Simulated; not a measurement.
# BSiH4 (doublet): correlated methods under varied settings at distance B1–H4 along a hydrogen transfer = 1.194 Å

What do other methods and options give for BSiH4 (doublet) at this geometry, and how long do they take?

Program: an electronic-structure code, Gaussian basis. Level of theory: the settings change from run to run. These are calculated values, not measurements.

5 further runs of the same task are left out: 4 that didn't finish, 1 set aside as unsound or not needed.

**1. The geometry**

The geometry derives from fragments relaxed apart (PBE0/def2-TZVP) and kept rigid, so it is no stationary point. A hydrogen atom is moved between rigid fragments.

6 atoms, charge 0, spin multiplicity 2.

Atoms are counted from 1 here; the program's logs count them from 0.

Bond lengths: B1–H2 1.193 Å, B1–H3 1.193 Å, B1–H4 1.193 Å, Si5–H6 1.532 Å. Angles: H2–B1–H3 120.0°, H2–B1–H4 120.0°, H3–B1–H4 120.0°.

**2. HF/STO-3G**

in.yaml

```yaml
crystal:
  periodic: [false, false, false]
  atoms:
    - {symbol: B, position_ang: [-2.297299, 0.034738, 0.000000]}
    - {symbol: H, position_ang: [-2.894032, 1.068310, 0.000000]}
    - {symbol: H, position_ang: [-2.894032, -0.998833, 0.000000]}
    - {symbol: H, position_ang: [-1.103833, 0.034738, 0.000000]}
    - {symbol: Si, position_ang: [1.078701, 0.034738, 0.000000]}
    - {symbol: H, position_ang: [1.475136, -1.444775, 0.000000]}
basis:
  gaussian: {orbitals: STO-3G, fitting: {mean_field: def2-universal-jkfit}}
magnetization: {spin_polarized: false, initial_magnetization: 1}
hamiltonian: {xc: hf}
accuracy: high
output: {orbitals: {seedname: orbitals}}
```

The run is started by

```bash
dft run in.yaml --threads 1 --pin off --events-out ev --progress --plain --max-ram 2393MiB
```

What it wrote:

```text
Functional definition: HF
  name "HF"
  cite "Fock, Z. Phys. 61, 126 (1930) doi:10.1007/BF01340294"
  parent pbe
  exchange = exact_x
  correlation = 0
275 factors; integrals over basis functions are off by at most 7.5e-3 eV
mean field evaluation 1: about -8492.1373 eV, gradient 1.2e1 eV
mean field evaluation 2: about -8493.1663 eV, gradient 3.3e0 eV
mean field evaluation 4: about -8493.2370 eV, gradient 2.1e-1 eV
mean field evaluation 8: about -8413.7085 eV, gradient 2.3e1 eV
mean field evaluation 16: about -8493.1932 eV, gradient 2.8e-1 eV
mean field evaluation 32: about -8493.1662 eV, gradient 3.3e0 eV
mean field -8493.23836098 eV, -312.1207528422 hartree, gradient 5.5e-9 eV, S^2 0.750000; 2 other end points of the search recorded, 0 dependent functions left out
reference -8493.23836098 eV, -312.1207528422 hartree; 12, 11 occupied and 6, 7 virtual orbitals, 275 factors
Total energy: -8493.23836098 eV, -312.1207528422 hartree
```

Run time: 0.18 s. Hardware: 1 thread of Arm Neoverse N1, shared host.

**3. MRCISD+Q(1,5)/6-31G**

Changes to in.yaml since step 2:

```diff
@@ -10,6 +10,4 @@
 basis:
-  gaussian: {orbitals: STO-3G, fitting: {mean_field: def2-universal-jkfit}}
+  gaussian: {orbitals: 6-31G}
 magnetization: {spin_polarized: false, initial_magnetization: 1}
-hamiltonian: {xc: hf}
-accuracy: high
-output: {orbitals: {seedname: orbitals}}
+correlation: {method: fic_mrcisd_q, electrons: outside_noble_gas, active_space: {window: {electrons: 1, orbitals: 5}}}
```

Same command.

What it wrote, cut to the lines that bear on the results:

```text
Functional definition: HF
  name "HF"
  cite "Fock, Z. Phys. 61, 126 (1930) doi:10.1007/BF01340294"
  parent pbe
[...]
394 factors; integrals over basis functions are off by at most 2.6e-4 eV
[...]
mean field -8592.36608282 eV, -315.7636294287 hartree, gradient 2.6e-6 eV, S^2 0.750000; 6 other end points of the search recorded, 0 dependent functions left out
reference -8592.36608282 eV, -315.7636294287 hartree; 12, 11 occupied and 18, 19 virtual orbitals, 394 factors
state -8592.36608282 eV, -315.7636294287 hartree
contracted CI cycle   1: correlation 0.00000000 eV, 0.0000000000 hartree, residual 1.22e1 eV
contracted CI cycle   2: correlation -2.99611866 eV, -0.1101053301 hartree, residual 1.75e0 eV
contracted CI cycle   3: correlation -3.08485539 eV, -0.1133663445 hartree, residual 4.97e-1 eV
contracted CI cycle   4: correlation -3.09173124 eV, -0.1136190275 hartree, residual 1.61e-1 eV
contracted CI cycle   5: correlation -3.09246555 eV, -0.1136460129 hartree, residual 5.40e-2 eV
contracted CI cycle   6: correlation -3.09254853 eV, -0.1136490622 hartree, residual 1.92e-2 eV
contracted CI cycle   7: correlation -3.09255981 eV, -0.1136494767 hartree, residual 8.04e-3 eV
contracted CI cycle   8: correlation -3.09256145 eV, -0.1136495372 hartree, residual 2.41e-3 eV
contracted CI cycle   9: correlation -3.09256161 eV, -0.1136495428 hartree, residual 7.52e-4 eV
state -8592.36608282 eV, -315.7636294287 hartree; corrected -8595.70487146 eV, -315.8863276481 hartree
WARN: 4 active orbitals are nearly empty or full. The corrections depend on them more than the energy does, and are more stable in an active space without them
Total energy: -8595.70487146 eV, -315.8863276481 hartree
```

It took 1.7 s on 1 thread of Arm Neoverse N1, shared host.

From the report: 2 determinants; active occupations 1.00, 0.00, 0.00, 0.00, 0.00. The report marks this result as in doubt.

**4. MP2 on UHF/def2-mTZVP**

Changes to in.yaml since step 3:

```diff
@@ -10,4 +10,5 @@
 basis:
-  gaussian: {orbitals: 6-31G}
-magnetization: {spin_polarized: false, initial_magnetization: 1}
-correlation: {method: fic_mrcisd_q, electrons: outside_noble_gas, active_space: {window: {electrons: 1, orbitals: 5}}}
+  gaussian: {orbitals: def2-mTZVP}
+magnetization: {spin_polarized: true, initial_magnetization: 1}
+correlation: {method: mp2, electrons: all}
+scf: {lower_state_search: off}
```

Same command.

What it wrote:

```text
Functional definition: HF
  name "HF"
  cite "Fock, Z. Phys. 61, 126 (1930) doi:10.1007/BF01340294"
  parent pbe
  exchange = exact_x
  correlation = 0
these checks for a lower state are left out or cut short: stability, starts, cluster_reference, orbital_swaps, neighbouring_geometries, increment
502 factors; integrals over basis functions are off by at most 1.0e-3 eV
mean field evaluation 1: about -8590.8693 eV, gradient 1.2e1 eV
mean field evaluation 2: about -8590.8698 eV, gradient 1.2e1 eV
mean field evaluation 4: about -8593.4602 eV, gradient 3.0e0 eV
mean field evaluation 8: about -8593.8311 eV, gradient 1.0e-1 eV
mean field -8593.83169074 eV, -315.8174895264 hartree, gradient 2.4e-6 eV, S^2 0.765785; 0 other end points of the search recorded, 0 dependent functions left out
reference -8593.83169074 eV, -315.8174895264 hartree; 12, 11 occupied and 41, 42 virtual orbitals, 502 factors
second order -4.95732243 eV of doubles, -0.00000000 eV of singles
Total energy: -8598.78901317 eV, -315.9996677656 hartree
Checks for a lower state left out: stability, starts, cluster_reference, orbital_swaps, neighbouring_geometries, increment
```

It took 0.51 s on 1 thread of Arm Neoverse N1, shared host.

From the report: ⟨S²⟩ of the determinant 0.766 (pure doublet: 0.75).

**5. CCSD(T) on ROHF/cc-pVDZ**

Changes to in.yaml since step 4:

```diff
@@ -10,5 +10,6 @@
 basis:
-  gaussian: {orbitals: def2-mTZVP}
-magnetization: {spin_polarized: true, initial_magnetization: 1}
-correlation: {method: mp2, electrons: all}
+  gaussian: {orbitals: cc-pVDZ}
+magnetization: {spin_polarized: false, initial_magnetization: 1}
+correlation: {method: ccsd_t, electrons: outside_noble_gas}
 scf: {lower_state_search: off}
+output: {forces: true}
```

Launched as before.

What it wrote, cut to the lines that bear on the results:

```text
Functional definition: HF
  name "HF"
  cite "Fock, Z. Phys. 61, 126 (1930) doi:10.1007/BF01340294"
  parent pbe
[...]
488 factors; integrals over basis functions are off by at most 1.3e-3 eV
[...]
mean field -8593.64509969 eV, -315.8106324318 hartree, gradient 8.5e-6 eV, S^2 0.750000; 0 other end points of the search recorded, 0 dependent functions left out
6 core orbitals not correlated: weight in the atoms' cores, before any rotation towards them, 1.000 or more for the frozen orbitals, at most 0.000 for the correlated occupied ones
reference -8593.64509969 eV, -315.8106324318 hartree; 6, 5 occupied and 40, 41 virtual orbitals, 488 factors
second order -4.46609883 eV of doubles, -0.06327127 eV of singles
cycle   1  -5.45350204 eV  change   -9.2e-1 eV  update   7.3e-2
[...]
cycle  18  -5.80143206 eV  change   -3.4e-7 eV  update   2.1e-7
perturbative correction -0.11031529 eV, -0.0040540122 hartree
[...]
Total energy: -8599.55684704 eV, -316.0278851397 hartree
Atom 0 at    -2.297299     0.034738     0.000000 Å, force    -0.487331    -0.144622     0.000000 eV/Å
Atom 1 at    -2.894032     1.068310     0.000000 Å, force    -0.019124     0.345327    -0.000000 eV/Å
Atom 2 at    -2.894032    -0.998833     0.000000 Å, force    -0.089967    -0.329872     0.000000 eV/Å
Atom 3 at    -1.103833     0.034738     0.000000 Å, force     0.461286    -0.049901    -0.000000 eV/Å
Atom 4 at     1.078701     0.034738     0.000000 Å, force     0.377135     0.442652     0.000000 eV/Å
Atom 5 at     1.475136    -1.444775     0.000000 Å, force    -0.241999    -0.263584    -0.000000 eV/Å
Dipole moment:    -0.207917    -0.022068     0.000000 e Å
Checks for a lower state left out: starts, cluster_reference, orbital_swaps, neighbouring_geometries, increment
```

It took 9 s on 1 thread of Arm Neoverse N1, shared host.

From the report: correlation -5.9117 eV; T1 0.017; largest double amplitude 0.07.

**6. HF/cc-pVDZ**

Changes to in.yaml since step 5:

```diff
@@ -11,5 +11,4 @@
   gaussian: {orbitals: cc-pVDZ}
-magnetization: {spin_polarized: false, initial_magnetization: 1}
-correlation: {method: ccsd_t, electrons: outside_noble_gas}
-scf: {lower_state_search: off}
-output: {forces: true}
+magnetization: {spin_polarized: true, initial_magnetization: 1}
+hamiltonian: {xc: hf}
+output: {forces: true, orbitals: {seedname: orbitals}}
```

The command is unchanged.

What it wrote, cut to the lines that bear on the results:

```text
Functional definition: HF
  name "HF"
  cite "Fock, Z. Phys. 61, 126 (1930) doi:10.1007/BF01340294"
  parent pbe
[...]
488 factors; integrals over basis functions are off by at most 1.3e-3 eV
[...]
mean field -8593.76382678 eV, -315.8149955717 hartree, gradient 1.3e-5 eV, S^2 0.782377; 8 other end points of the search recorded, 0 dependent functions left out
[...]
reference -8593.76382678 eV, -315.8149955717 hartree; 12, 11 occupied and 40, 41 virtual orbitals, 488 factors
Total energy: -8593.76382678 eV, -315.8149955717 hartree
Atom 0 at    -2.297299     0.034738     0.000000 Å, force    -0.527691    -0.144986    -0.000000 eV/Å
Atom 1 at    -2.894032     1.068310     0.000000 Å, force     0.123499     0.105039     0.000000 eV/Å
Atom 2 at    -2.894032    -0.998833     0.000000 Å, force     0.048089    -0.091255     0.000000 eV/Å
Atom 3 at    -1.103833     0.034738     0.000000 Å, force    -0.003024    -0.055852    -0.000000 eV/Å
Atom 4 at     1.078701     0.034738     0.000000 Å, force     0.662641     0.261759     0.000000 eV/Å
Atom 5 at     1.475136    -1.444775     0.000000 Å, force    -0.303515    -0.074705     0.000000 eV/Å
Dipole moment:    -0.233957    -0.043402     0.000000 e Å
```

Run time: 3 s. Hardware: 1 thread of Arm Neoverse N1, shared host.

From the report: ⟨S²⟩ of the determinant 0.782 (pure doublet: 0.75).

**7. CASCI(5,4)/6-31G**

Changes to in.yaml since step 6:

```diff
@@ -10,5 +10,5 @@
 basis:
-  gaussian: {orbitals: cc-pVDZ}
-magnetization: {spin_polarized: true, initial_magnetization: 1}
-hamiltonian: {xc: hf}
-output: {forces: true, orbitals: {seedname: orbitals}}
+  gaussian: {orbitals: 6-31G}
+magnetization: {spin_polarized: false, initial_magnetization: 1}
+correlation: {active_space: {window: {electrons: 5, orbitals: 4}, fixed_orbitals: true}}
+output: {forces: true}
```

Same command.

What it wrote, cut to the lines that bear on the results:

```text
Functional definition: HF
  name "HF"
  cite "Fock, Z. Phys. 61, 126 (1930) doi:10.1007/BF01340294"
  parent pbe
[...]
394 factors; integrals over basis functions are off by at most 2.6e-4 eV
[...]
mean field -8592.36608282 eV, -315.7636294287 hartree, gradient 2.6e-6 eV, S^2 0.750000; 6 other end points of the search recorded, 0 dependent functions left out
reference -8592.36608282 eV, -315.7636294287 hartree; 12, 11 occupied and 18, 19 virtual orbitals, 394 factors
state -8592.43477033 eV, -315.7661536481 hartree
[...]
Total energy: -8592.43477033 eV, -315.7661536481 hartree
Atom 0 at    -2.297299     0.034738     0.000000 Å, force    -0.587901    -0.147536    -0.000000 eV/Å
Atom 1 at    -2.894032     1.068310     0.000000 Å, force     0.286633    -0.175503    -0.000000 eV/Å
Atom 2 at    -2.894032    -0.998833     0.000000 Å, force     0.207982     0.190937     0.000000 eV/Å
Atom 3 at    -1.103833     0.034738     0.000000 Å, force    -0.294786    -0.070991    -0.000000 eV/Å
Atom 4 at     1.078701     0.034738     0.000000 Å, force     0.645271     0.530726     0.000000 eV/Å
Atom 5 at     1.475136    -1.444775     0.000000 Å, force    -0.257200    -0.327633     0.000000 eV/Å
Dipole moment:    -0.247061    -0.088175     0.000000 e Å
```

Wall time 0.78 s (1 thread of Arm Neoverse N1, shared host).

From the report: 12 determinants; active occupations 2.00, 1.98, 1.00, 0.02.

**8. CCSD(T) on UHF/cc-pVDZ**

Changes to in.yaml since step 7:

```diff
@@ -10,5 +10,4 @@
 basis:
-  gaussian: {orbitals: 6-31G}
-magnetization: {spin_polarized: false, initial_magnetization: 1}
-correlation: {active_space: {window: {electrons: 5, orbitals: 4}, fixed_orbitals: true}}
-output: {forces: true}
+  gaussian: {orbitals: cc-pVDZ}
+magnetization: {spin_polarized: true, initial_magnetization: 1}
+correlation: {method: ccsd_t, electrons: valence}
```

The command is unchanged.

What it wrote, cut to the lines that bear on the results:

```text
Functional definition: HF
  name "HF"
  cite "Fock, Z. Phys. 61, 126 (1930) doi:10.1007/BF01340294"
  parent pbe
[...]
488 factors; integrals over basis functions are off by at most 1.3e-3 eV
[...]
mean field -8593.76382678 eV, -315.8149955717 hartree, gradient 2.5e-6 eV, S^2 0.782378; 15 other end points of the search recorded, 0 dependent functions left out
determinant -8593.76382678 eV, -315.8149955717 hartree, with singles and doubles -8599.44781965 eV, -316.0238784571 hartree
determinant -8593.15035960 eV, -315.7924510688 hartree, with singles and doubles -8598.90546700 eV, -316.0039473647 hartree
determinant -8591.11529674 eV, -315.7176638882 hartree, with singles and doubles -8596.70426356 eV, -315.9230546306 hartree
determinant -8591.06287837 eV, -315.7157375486 hartree, with singles and doubles -8596.78368503 eV, -315.9259733156 hartree
[...]
determinant -8590.48776138 eV, -315.6946023889 hartree, with singles and doubles -8596.23132356 eV, -315.9056744059 hartree
determinant -8590.35389640 eV, -315.6896829417 hartree, with singles and doubles -8596.53630222 eV, -315.9168821649 hartree
determinant -8593.76382678 eV, -315.8149955717 hartree, with singles and doubles -8599.44938699 eV, -316.0239360556 hartree
determinant -8593.15035960 eV, -315.7924510688 hartree, with singles and doubles -8598.90541574 eV, -316.0039454811 hartree
6 core orbitals not correlated: weight in the atoms' cores, before any rotation towards them, 1.000 or more for the frozen orbitals, at most 0.000 for the correlated occupied ones
reference -8593.76382678 eV, -315.8149955717 hartree; 6, 5 occupied and 40, 41 virtual orbitals, 488 factors
second order -4.39027897 eV of doubles, -0.00000000 eV of singles
cycle   1  -5.68555992 eV  change    3.0e-7 eV  update   4.0e-6
perturbative correction -0.10756244 eV, -0.0039528467 hartree
Total energy: -8599.55694913 eV, -316.0278888915 hartree
```

Wall time 14 s (1 thread of Arm Neoverse N1, shared host).

From the report: ⟨S²⟩ of the determinant 0.782 (pure doublet: 0.75); correlation -5.7931 eV; T1 0.021; largest double amplitude 0.07.

**9. MP2 on ROHF/6-31G***

Changes to in.yaml since step 8:

```diff
@@ -10,4 +10,5 @@
 basis:
-  gaussian: {orbitals: cc-pVDZ}
-magnetization: {spin_polarized: true, initial_magnetization: 1}
-correlation: {method: ccsd_t, electrons: valence}
+  gaussian: {orbitals: "6-31G*"}
+magnetization: {spin_polarized: false, initial_magnetization: 1}
+correlation: {method: mp2, electrons: all}
+accuracy: high
```

Same command.

What it wrote:

```text
Functional definition: HF
  name "HF"
  cite "Fock, Z. Phys. 61, 126 (1930) doi:10.1007/BF01340294"
  parent pbe
  exchange = exact_x
  correlation = 0
833 factors; integrals over basis functions are off by at most 3.7e-9 eV
mean field evaluation 1: about -8591.9052 eV, gradient 1.2e1 eV
mean field evaluation 2: about -8591.9311 eV, gradient 1.2e1 eV
mean field evaluation 4: about -8593.1272 eV, gradient 8.2e-1 eV
mean field evaluation 8: about -8593.1316 eV, gradient 1.9e-1 eV
mean field evaluation 16: about -8593.1320 eV, gradient 9.2e-9 eV
mean field evaluation 32: about -8592.8205 eV, gradient 8.9e-1 eV
mean field -8593.13197555 eV, -315.7917754672 hartree, gradient 9.2e-9 eV, S^2 0.750000; 6 other end points of the search recorded, 0 dependent functions left out
mean field evaluation 64: about -8593.2036 eV, gradient 8.3e-1 eV
mean field evaluation 96: about -8592.6533 eV, gradient 5.2e-1 eV
reference -8593.13197555 eV, -315.7917754672 hartree; 12, 11 occupied and 30, 31 virtual orbitals, 833 factors
second order -4.01068752 eV of doubles, -0.05377442 eV of singles
Total energy: -8597.19643748 eV, -315.9411416882 hartree
```

Wall time 2.4 s (1 thread of Arm Neoverse N1, shared host).

**10. All runs side by side**

Where basis and cores are those of an earlier UCCSDT(Q)/cc-pVDZ run (-8599.5891 eV), and the state is the same kind, the miss against it is given. † marks a result that the program doubts.

```
                  level         correlated  functions  energy (eV)  from UCCSDT(Q) (meV)    time
              HF/STO-3G                            18   -8493.2384                        0.18 s
  MRCISD+Q(1,5)/6-31G †  outside noble gas         30   -8595.7049                         1.7 s
  MP2 on UHF/def2-mTZVP                all         53   -8598.7890                        0.51 s
CCSD(T) on ROHF/cc-pVDZ  outside noble gas         52   -8599.5568                  32.2     9 s
             HF/cc-pVDZ                            52   -8593.7638                5825.2     3 s
       CASCI(5,4)/6-31G                            30   -8592.4348                        0.78 s
 CCSD(T) on UHF/cc-pVDZ            valence         52   -8599.5569                  32.1    14 s
     MP2 on ROHF/6-31G*                all         42   -8597.1964                         2.4 s
```

**11. Results**

| quantity | value |
| --- | --- |
| runs | 8 |
| quickest | HF/STO-3G, 0.18 s |
| slowest | CCSD(T) on UHF/cc-pVDZ, 14 s |

What this shows: Total energies in different bases, with other cores or another treatment of relativity can't be set against each other. CCSD(T) on UHF/cc-pVDZ took 75 times as long as HF/STO-3G; the jobs differ in more than the method. Among the correlated runs with a miss given, it spans +32 to +32 meV. Hartree-Fock, CASSCF and CASCI lack dynamic correlation by design.
